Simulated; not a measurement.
# AlH4+ (triplet): wave-function methods side by side at distance Al1–H5 = 1.867 Å, cc-pVDZ

Aim: climb from Hartree-Fock through coupled cluster and multireference methods for AlH4+ (triplet) at one geometry and basis, and see what each rung misses.

Method: cc-pVDZ, core rule «outside noble gas», up to 5 orbitals frozen; program: unnamed code, Gaussian basis.

Plan: UHF; CCSD(T) on ROHF; CCSD(T) on UHF; BCCD(T) on ROHF; CISD; CCSDT(Q) on ROHF; CCSDT(Q) on UHF; CASSCF and MRCISD+Q, 4 electrons in 4 orbitals; CASSCF and NEVPT2, 4 electrons in 4 orbitals; CASSCF and MRCISD+Q, 6 electrons in 8 orbitals; CASSCF and NEVPT2, 6 electrons in 8 orbitals; Full CI.

21 further runs of the same task are left out: 12 for a known fault of the program, 8 that didn't finish, 1 set aside as unsound or not needed.

### Step 1. The geometry

The geometry derives from a PBE0/def2-TZVP stationary point (not a proven minimum). One bond is set to the value named and the two fragments are kept rigid.

5 atoms, charge 1, spin multiplicity 3.

Atoms are counted from 1 here; the program's logs count them from 0.

Bond lengths: Al1–H2 1.663 Å, Al1–H3 1.663 Å, Al1–H4 1.663 Å, Al1–H5 1.867 Å. Angles: H2–Al1–H3 135.7°, H2–Al1–H4 64.5°, H2–Al1–H5 135.7°, H3–Al1–H4 135.7°, H3–Al1–H5 64.5°, H4–Al1–H5 135.7°.

Coordinates:

```xyz
5
charge 1, multiplicity 3
Al   -0.0025    0.0056    0.0025
H     0.6187    1.4160    0.6284
H    -0.6275   -1.4018    0.6314
H    -0.6324    1.4091   -0.6302
H     0.7087   -1.5731   -0.6958
```

In the tables R marks a restricted open-shell determinant and U an unrestricted one; 'valence' is the active space of 6 electrons in 8 orbitals; 'pair' is the active space of 4 electrons in 4 orbitals; energies count from the table's Hartree-Fock row.

### Step 2. UHF

Contents of in.yaml:

```yaml
crystal:
  periodic: [false, false, false]
  atoms:
    - {symbol: Al, position_ang: [-0.002521, 0.005595, 0.002475]}
    - {symbol: H, position_ang: [0.618660, 1.416024, 0.628391]}
    - {symbol: H, position_ang: [-0.627474, -1.401821, 0.631409]}
    - {symbol: H, position_ang: [-0.632415, 1.409116, -0.630224]}
    - {symbol: H, position_ang: [0.708703, -1.573085, -0.695823]}
basis:
  gaussian: {orbitals: cc-pVDZ}
total_charge: 1
magnetization: {spin_polarized: true, initial_magnetization: 2}
hamiltonian: {xc: hf}
output: {orbitals: {seedname: orbitals}}
```

Command:

```sh
dft run in.yaml --threads 1 --pin off --events-out ev --progress --plain --max-ram 2393MiB
```

Standard output:

```text
Functional definition: HF
  name "HF"
  cite "Fock, Z. Phys. 61, 126 (1930) doi:10.1007/BF01340294"
  parent pbe
  exchange = exact_x
  correlation = 0
351 factors; integrals over basis functions are off by at most 2.3e-3 eV
mean field evaluation 1: about -6632.3799 eV, gradient 7.2e0 eV
mean field evaluation 2: about -6632.3817 eV, gradient 7.2e0 eV
mean field evaluation 4: about -6633.1149 eV, gradient 8.1e-1 eV
mean field evaluation 8: about -6633.1385 eV, gradient 5.1e-3 eV
mean field -6633.13846083 eV, -243.7633423327 hartree, gradient 2.1e-5 eV, S^2 2.046187; 0 other end points of the search recorded, 0 dependent functions left out
reference -6633.13846083 eV, -243.7633423327 hartree; 9, 7 occupied and 29, 31 virtual orbitals, 351 factors
Total energy: -6633.13846083 eV, -243.7633423327 hartree
```

It took 0.18 s on 1 thread of Arm Neoverse V1, shared host.

From the report: ⟨S²⟩ of the determinant 2.046 (pure triplet: 2.00).

### Step 3. CCSD(T) on ROHF

in.yaml: that of step 2 with these lines changed.

```diff
@@ -11,4 +11,4 @@
 total_charge: 1
-magnetization: {spin_polarized: true, initial_magnetization: 2}
-hamiltonian: {xc: hf}
-output: {orbitals: {seedname: orbitals}}
+magnetization: {spin_polarized: false, initial_magnetization: 2}
+correlation: {method: ccsd_t, electrons: outside_noble_gas}
+output: {forces: true}
```

The command is unchanged.

Standard output, shortened:

```text
Functional definition: HF
  name "HF"
  cite "Fock, Z. Phys. 61, 126 (1930) doi:10.1007/BF01340294"
  parent pbe
[...]
351 factors; integrals over basis functions are off by at most 2.3e-3 eV
[...]
mean field -6632.79892827 eV, -243.7508647415 hartree, gradient 8.3e-7 eV, S^2 2.000000; 0 other end points of the search recorded, 0 dependent functions left out
[...]
5 core orbitals not correlated: weight in the atoms' cores, before any rotation towards them, 1.000 or more for the frozen orbitals, at most 0.000 for the correlated occupied ones
reference -6632.79892827 eV, -243.7508647415 hartree; 4, 2 occupied and 29, 31 virtual orbitals, 351 factors
second order -1.88772067 eV of doubles, -0.18028070 eV of singles
cycle   1  -2.52538020 eV  change   -4.5e-1 eV  update   6.2e-2
[...]
cycle  14  -2.78380354 eV  change   -7.4e-7 eV  update   3.4e-7
perturbative correction -0.05159623 eV, -0.0018961264 hartree
[...]
Total energy: -6635.63432804 eV, -243.8550637609 hartree
Atom 0 at    -0.002521     0.005595     0.002475 Å, force    -0.038261    -1.189632     0.044561 eV/Å
Atom 1 at     0.618660     1.416024     0.628391 Å, force     0.122474     0.094085     0.000276 eV/Å
Atom 2 at    -0.627474    -1.401821     0.631409 Å, force     0.118074     0.289336    -0.118955 eV/Å
Atom 3 at    -0.632415     1.409116    -0.630224 Å, force    -0.000054     0.093408    -0.122991 eV/Å
Atom 4 at     0.708703    -1.573085    -0.695823 Å, force    -0.202233     0.712803     0.197110 eV/Å
Dipole moment:     0.066932     0.012961    -0.066603 e Å
```

Wall time 1.2 s (1 thread of Arm Neoverse V1, shared host).

From the report: correlation -2.8354 eV; T1 0.043; largest double amplitude 0.05.

### Step 4. CCSD(T) on UHF

in.yaml: that of step 3 with these lines changed.

```diff
@@ -11,3 +11,3 @@
 total_charge: 1
-magnetization: {spin_polarized: false, initial_magnetization: 2}
+magnetization: {spin_polarized: true, initial_magnetization: 2}
 correlation: {method: ccsd_t, electrons: outside_noble_gas}
```

The command is unchanged.

Standard output, shortened:

```text
Functional definition: HF
  name "HF"
  cite "Fock, Z. Phys. 61, 126 (1930) doi:10.1007/BF01340294"
  parent pbe
[...]
351 factors; integrals over basis functions are off by at most 2.3e-3 eV
[...]
mean field -6633.13846083 eV, -243.7633423327 hartree, gradient 2.7e-6 eV, S^2 2.046187; 0 other end points of the search recorded, 0 dependent functions left out
5 core orbitals not correlated: weight in the atoms' cores, before any rotation towards them, 1.000 or more for the frozen orbitals, at most 0.000 for the correlated occupied ones
reference -6633.13846083 eV, -243.7633423327 hartree; 4, 2 occupied and 29, 31 virtual orbitals, 351 factors
second order -1.72671995 eV of doubles, -0.00000000 eV of singles
cycle   1  -2.16164615 eV  change   -4.3e-1 eV  update   6.1e-2
[...]
cycle  13  -2.45241953 eV  change   -5.4e-7 eV  update   7.4e-7
perturbative correction -0.04404519 eV, -0.0016186309 hartree
[...]
Total energy: -6635.63492554 eV, -243.8550857189 hartree
Atom 0 at    -0.002521     0.005595     0.002475 Å, force    -0.038632    -1.188881     0.044926 eV/Å
Atom 1 at     0.618660     1.416024     0.628391 Å, force     0.123113     0.094503     0.000475 eV/Å
Atom 2 at    -0.627474    -1.401821     0.631409 Å, force     0.116223     0.288183    -0.117108 eV/Å
Atom 3 at    -0.632415     1.409116    -0.630224 Å, force    -0.000252     0.093822    -0.123633 eV/Å
Atom 4 at     0.708703    -1.573085    -0.695823 Å, force    -0.200451     0.712373     0.195340 eV/Å
Dipole moment:     0.067016     0.012966    -0.066686 e Å
```

It took 1.3 s on 1 thread of Arm Neoverse V1, shared host.

From the report: ⟨S²⟩ of the determinant 2.046 (pure triplet: 2.00); correlation -2.4965 eV; T1 0.025; largest double amplitude 0.05.

### Step 5. BCCD(T) on ROHF

in.yaml: that of step 4 with these lines changed.

```diff
@@ -11,4 +11,3 @@
 total_charge: 1
-magnetization: {spin_polarized: true, initial_magnetization: 2}
-correlation: {method: ccsd_t, electrons: outside_noble_gas}
-output: {forces: true}
+magnetization: {spin_polarized: false, initial_magnetization: 2}
+correlation: {method: bccd_t, electrons: outside_noble_gas}
```

The command is unchanged.

Standard output, shortened:

```text
Functional definition: HF
  name "HF"
  cite "Fock, Z. Phys. 61, 126 (1930) doi:10.1007/BF01340294"
  parent pbe
[...]
351 factors; integrals over basis functions are off by at most 2.3e-3 eV
[...]
mean field -6632.79892827 eV, -243.7508647415 hartree, gradient 8.3e-7 eV, S^2 2.000000; 0 other end points of the search recorded, 0 dependent functions left out
[...]
5 core orbitals not correlated: weight in the atoms' cores, before any rotation towards them, 1.000 or more for the frozen orbitals, at most 0.000 for the correlated occupied ones
reference -6632.79892827 eV, -243.7508647415 hartree; 4, 2 occupied and 29, 31 virtual orbitals, 351 factors
second order -1.88772067 eV of doubles, -0.18028070 eV of singles
cycle   1  -2.54973369 eV  change   -4.8e-1 eV  update   6.2e-2
[...]
cycle  12  -2.78742668 eV  change    1.5e-6 eV  update   3.4e-6
perturbative correction -0.04863728 eV, -0.0017873870 hartree
Total energy: -6635.63499223 eV, -243.8550881696 hartree
```

It took 0.72 s on 1 thread of Arm Neoverse V1, shared host.

From the report: correlation -2.8361 eV; largest double amplitude 0.05.

### Step 6. CISD

in.yaml: that of step 5 with these lines changed.

```diff
@@ -12,2 +12,2 @@
 magnetization: {spin_polarized: false, initial_magnetization: 2}
-correlation: {method: bccd_t, electrons: outside_noble_gas}
+correlation: {active_space: {ras: {orbitals: [2, 2, 29], electrons: 6, max_holes: 2, max_particles: 2}, fixed_orbitals: true}}
```

The command is unchanged.

Standard output:

```text
Functional definition: HF
  name "HF"
  cite "Fock, Z. Phys. 61, 126 (1930) doi:10.1007/BF01340294"
  parent pbe
  exchange = exact_x
  correlation = 0
351 factors; integrals over basis functions are off by at most 2.3e-3 eV
mean field evaluation 1: about -6632.2575 eV, gradient 7.4e0 eV
mean field evaluation 2: about -6632.2593 eV, gradient 7.4e0 eV
mean field evaluation 4: about -6632.7655 eV, gradient 6.7e-1 eV
mean field evaluation 8: about -6632.7989 eV, gradient 8.8e-2 eV
mean field -6632.79892827 eV, -243.7508647415 hartree, gradient 8.3e-7 eV, S^2 2.000000; 0 other end points of the search recorded, 0 dependent functions left out
reference -6632.79892827 eV, -243.7508647415 hartree; 9, 7 occupied and 29, 31 virtual orbitals, 351 factors
state -6635.50434923 eV, -243.8502871277 hartree
Total energy: -6635.50434923 eV, -243.8502871277 hartree
```

It took 0.6 s on 1 thread of Arm Neoverse V1, shared host.

From the report: 17,032 determinants.

### Step 7. CCSDT(Q) on ROHF

in.yaml: that of step 6 with these lines changed.

```diff
@@ -12,2 +12,2 @@
 magnetization: {spin_polarized: false, initial_magnetization: 2}
-correlation: {active_space: {ras: {orbitals: [2, 2, 29], electrons: 6, max_holes: 2, max_particles: 2}, fixed_orbitals: true}}
+correlation: {method: ccsdt_q, electrons: outside_noble_gas}
```

Same command.

Standard output, shortened:

```text
Functional definition: HF
  name "HF"
  cite "Fock, Z. Phys. 61, 126 (1930) doi:10.1007/BF01340294"
  parent pbe
[...]
723 factors; integrals over basis functions are off by at most 2.1e-7 eV
[...]
mean field -6632.79898484 eV, -243.7508668204 hartree, gradient 8.5e-7 eV, S^2 2.000000; 0 other end points of the search recorded, 0 dependent functions left out
[...]
5 core orbitals not correlated: weight in the atoms' cores, before any rotation towards them, 1.000 or more for the frozen orbitals, at most 0.000 for the correlated occupied ones
reference -6632.79898484 eV, -243.7508668204 hartree; 4, 2 occupied and 29, 31 virtual orbitals, 723 factors
second order -1.88774898 eV of doubles, -0.18028121 eV of singles
cycle   1  -2.52537813 eV  change   -4.5e-1 eV  update   6.4e-2
[...]
cycle  16  -2.85725255 eV  change   -5.5e-7 eV  update   4.5e-7
perturbative correction -0.00106003 eV, -0.0000389552 hartree
Total energy: -6635.65729742 eV, -243.8559078700 hartree
```

Run time: 6.5 s. Hardware: 1 thread of Arm Neoverse V1, shared host.

From the report: correlation -2.8583 eV; T1 0.044; largest double amplitude 0.05.

### Step 8. CCSDT(Q) on UHF

in.yaml: that of step 7 with these lines changed.

```diff
@@ -11,3 +11,3 @@
 total_charge: 1
-magnetization: {spin_polarized: false, initial_magnetization: 2}
+magnetization: {spin_polarized: true, initial_magnetization: 2}
 correlation: {method: ccsdt_q, electrons: outside_noble_gas}
```

The command is unchanged.

Standard output, shortened:

```text
Functional definition: HF
  name "HF"
  cite "Fock, Z. Phys. 61, 126 (1930) doi:10.1007/BF01340294"
  parent pbe
[...]
723 factors; integrals over basis functions are off by at most 2.1e-7 eV
[...]
mean field -6633.13851815 eV, -243.7633444392 hartree, gradient 2.7e-6 eV, S^2 2.046188; 0 other end points of the search recorded, 0 dependent functions left out
5 core orbitals not correlated: weight in the atoms' cores, before any rotation towards them, 1.000 or more for the frozen orbitals, at most 0.000 for the correlated occupied ones
reference -6633.13851815 eV, -243.7633444392 hartree; 4, 2 occupied and 29, 31 virtual orbitals, 723 factors
second order -1.72674690 eV of doubles, -0.00000000 eV of singles
cycle   1  -2.16164296 eV  change   -4.3e-1 eV  update   6.3e-2
[...]
cycle  16  -2.51792727 eV  change   -5.4e-7 eV  update   4.4e-7
perturbative correction -0.00106303 eV, -0.0000390658 hartree
Total energy: -6635.65750845 eV, -243.8559156254 hartree
```

Wall time 6 s (1 thread of Arm Neoverse V1, shared host).

From the report: ⟨S²⟩ of the determinant 2.046 (pure triplet: 2.00); correlation -2.5190 eV; T1 0.026; largest double amplitude 0.05.

[end of part 1 of 2]
